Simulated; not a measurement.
In plane-wave PAW PBE, Al$_{2}$Se$_{3}$ in the monoclinic phase (Cc; Pearson symbol mS20) relaxes to a = 11.953 Å, b = 6.842 Å, c = 7.432 Å, β = 121.0°. Al on 4a has 4 nearest neighbours from 2.33 Å (tetrahedral); Al on 4a has 4 nearest neighbours from 2.34 Å (tetrahedral); Se on 4a has 2 nearest neighbours from 2.33 Å (bent); Se on 4a has 3 nearest neighbours from 2.46 Å (trigonal pyramidal). Against the elements it lies at -81 kJ/mol-atom, with no fitted shifts.

It is gapped at this level: 1.80 eV (smallest direct gap 1.83 eV).

Measured, for comparison: gap (eV) 3.10 [compiled measured gap; temperature not stated; as given in Manish Kothakonda, Aaron D. Kaplan, Eric B. Isaacs et al., ACS Materials Au (2022), arXiv:2208.02841] against 1.80 (no spin–orbit coupling). The calculation is for a static lattice.

The workflow started from a Materials Project entry (that database holds measured and hypothetical structures alike); the Crystallography Open Database files this formula in space group No. 9, but the cells were not matched. Its standing as an ambient phase is unchecked. Symmetry was held in the PBE relaxation; whether a distortion lowers the energy is not shown. The references are the lowest solids computed at this level, not always the standard phases. Scalar-relativistic: spin–orbit coupling is off unless named, which matters more the heavier the elements.

Potentials: the earlier of the program's two PAW sets.
